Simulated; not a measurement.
**AlCl (aluminium monochloride) at PBE/aug-cc-pVTZ**

Aim: the energy change on altering one bond length of AlCl (aluminium monochloride) at PBE/aug-cc-pVTZ, from 2 runs. 

Program for the calculation: unnamed code.

34 further runs of the same task are left out: 34 set aside as unsound or not needed.

**What is known from experiment.**

For the free AlCl molecule, ultraviolet absorption in laser-ablated gas cooled by helium puts the A¹Π(v′=0) ← X¹Σ⁺(v=0) Q branch of Al³⁵Cl, a peak of overlapping lines, at 38237.4877 ± 0.0005 cm⁻¹ [1]. Laser-induced fluorescence in a cryogenic buffer-gas beam used the same Q transitions, at a nominal wavelength of 261.5 nm [2]. A Dunham fit to the absorption data, which cover only the 0–0 and 1–1 bands, gives a minimum-to-minimum energy Tₑ of 38253.22 ± 0.02 cm⁻¹ [1]. The Q-branch peak lies about 16 cm⁻¹ below this, chiefly because the zero-point energy is smaller in the A state.

For the A state, the fit gives harmonic frequencies ωₑ of 452.54 ± 0.05 cm⁻¹ (Al³⁵Cl) and 447.19 ± 0.05 cm⁻¹ (Al³⁷Cl) [1]; anharmonicity puts the fundamentals about 11 cm⁻¹ lower. The rotational constants Bₑ are 0.24535 ± 0.00002 and 0.23958 ± 0.00002 cm⁻¹, respectively [1]. The equilibrium bond length is reported as 2.1220 Å [1], but Bₑ implies a bond about 0.002 Å longer, so the third decimal is doubtful.

For the a³Π₁ state, two experimental Tₑ values quoted from earlier work are 24593.84 and 24855.46 cm⁻¹ [1]. Their difference is close to the zero-point energy of the triplet state, so the higher value may refer to its v=0 level, counted from the ground-state minimum, rather than to its own minimum. The same two experiments give a³Π₁–a³Π₀ splittings of 65.84 and 62.36 cm⁻¹, and a³Π₂–a³Π₁ splittings of 64.16 and 64.29 cm⁻¹ [1]; the spread is thus much larger for the lower interval.

Sources

[1] "Spectroscopy on the $A^1\Pi \leftarrow X^1\Sigma^+$ Transition of Buffer-Gas Cooled AlCl" (2021, arXiv:2105.01211)
[2] "Low Duty Cycle Pulsed UV Technique for Spectroscopy of Aluminum Monochloride" (2024, arXiv:2406.03483)

The runs below aren't set against these values.

## Step 1: The system as given

AlCl: 2 atoms, total charge 0, spin state singlet. As SMILES, `[Al][Cl]`. The bond length is the measured one.

Bond lengths: Al1–Cl2 2.130 Å.

## Step 2: The energy at PBE/aug-cc-pVTZ

molecule.yaml reads:

```yaml
crystal:
  periodic: [false, false, false]
  atoms:
    - {symbol: Al, position_ang: [0.000000, 0.000000, 0.000000]}
    - {symbol: Cl, position_ang: [0.000000, 0.000000, 2.130113]}
basis:
  gaussian: {orbitals: aug-cc-pVTZ}
total_charge: 0
hamiltonian: {xc: pbe}
accuracy: high
output: {orbitals: {seedname: orbitals}}
```

On the command line:

```console
$ dft run molecule.yaml --threads 1 --pin off --max-ram 3480MiB --events-out events.jsonl --progress --plain --runs-dir runs
```

What it wrote:

```text
Warning: RAYON_NUM_THREADS=1 ignored (pool sized by the plan → 1); use --threads N
Functional definition: PBE
  name "PBE"
  parameter kappa = 0.804
  parameter beta = 0.06672455060314922
  exchange = pbe_x(kappa = kappa, mu = beta*pi^2/3)
  correlation = pbe_c(beta = beta)
1311 factors; integrals over basis functions are off by at most 4.0e-9 eV
mean field evaluation 1: about -19112.0161 eV, gradient 1.8e1 eV
mean field evaluation 2: about -19110.1365 eV, gradient 3.2e1 eV
mean field evaluation 4: about -19112.9216 eV, gradient 1.3e0 eV
mean field evaluation 8: about -19112.9259 eV, gradient 7.1e-3 eV
mean field evaluation 16: about -19112.9259 eV, gradient 1.5e-6 eV
mean field -19112.92592117 eV, -702.3870723965 hartree, gradient 7.4e-8 eV, S^2 0.000000; 0 other end points of the search recorded, 0 dependent functions left out
reference -19112.92592430 eV, -702.3870725115 hartree; 15, 15 occupied and 85, 85 virtual orbitals, 1311 factors
Total energy: -19112.92592430 eV, -702.3870725115 hartree
```

It took 3.6 s on 1 thread of AMD EPYC 7R13 (Zen 3), shared host; peak memory 0.2 GiB.

## Step 3: The distorted shape at the same level

input.yaml reads:

```yaml
crystal:
  periodic: [false, false, false]
  atoms:
    - {symbol: Al, position_ang: [0.000000, 0.000000, -1.065087]}
    - {symbol: Cl, position_ang: [0.000000, 0.000000, 2.130113]}
basis:
  gaussian: {orbitals: aug-cc-pVTZ}
output: {orbitals: {seedname: orbitals}}
hamiltonian: {xc: {name: PBE}}
total_charge: 0
accuracy: high
```

On the command line:

```console
$ dft run input.yaml --threads 1 --pin off --max-ram 3480MiB --events-out events.jsonl --progress --plain --runs-dir runs
```

What it wrote, shortened:

```text
Warning: RAYON_NUM_THREADS=1 ignored (pool sized by the plan → 1); use --threads N
[... 6 set-up lines as earlier in the session ...]
1301 factors; integrals over basis functions are off by at most 3.5e-9 eV
mean field evaluation 1: about -19108.4339 eV, gradient 2.5e1 eV
mean field evaluation 2: about -18923.5642 eV, gradient 1.3e2 eV
mean field evaluation 4: about -19110.3464 eV, gradient 1.2e1 eV
mean field evaluation 8: about -19111.0799 eV, gradient 3.8e-1 eV
mean field evaluation 16: about -19111.0793 eV, gradient 1.5e-4 eV
mean field -19111.07926293 eV, -702.3192089580 hartree, gradient 1.1e-8 eV, S^2 0.000000; 0 other end points of the search recorded, 0 dependent functions left out
reference -19111.07926600 eV, -702.3192090708 hartree; 15, 15 occupied and 85, 85 virtual orbitals, 1301 factors
Total energy: -19111.07926600 eV, -702.3192090708 hartree
```

Wall time 3.6 s (1 thread of AMD EPYC 7R13 (Zen 3), shared host); peak memory 0.19 GiB.

## Step 4: Summary of results

Level: PBE/aug-cc-pVTZ.

```
                                                           quantity          value
                                          first shape: total energy  -702.38707 Eh
                                           first shape: HOMO energy       -6.06 eV
                                           first shape: LUMO energy       -2.39 eV
                                         first shape: HOMO–LUMO gap        3.68 eV
                                      distorted shape: total energy  -702.31921 Eh
                                       distorted shape: HOMO energy       -5.62 eV
                                       distorted shape: LUMO energy       -3.76 eV
                                     distorted shape: HOMO–LUMO gap        1.86 eV
energy change with the Al1–Cl2 bond stretched from 2.130 to 3.195 Å       1.847 eV
```

In words: With the Al1–Cl2 bond stretched from 2.130 to 3.195 Å the energy rises by 1.85 eV (43 kcal/mol). The first shape isn't relaxed at this level, so the change isn't measured from a minimum.
